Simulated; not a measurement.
Question: CuCl (zinc blende, space group No. 216) is relaxed with HSE06 (plane waves, PAW). What lattice parameters of the conventional cell result?

Answer: a = 5.448 Å.

Question: Is it a metal or does it have a gap at this level?

Answer: A gap of 2.35 eV, direct.

Measured, for comparison: gap (eV) 3.39 [0 K or low temperature; 2 K; as given in arXiv:1206.3780] against 2.35; a (Å) 5.409 [0 K or low temperature; extrapolated to low temperature; as given in arXiv:1206.3780] against 5.448. The calculation is for a static lattice.

Space group F-43m (zinc blende). The HSE06 relaxation kept the symmetry of its start. The run is not spin-polarised. The hybrid was solved on a coarse mesh, the path and, where they were found, the r²SCAN edge points; its band edges are the extreme levels among these.

Potentials: the later of the program's two PAW sets.
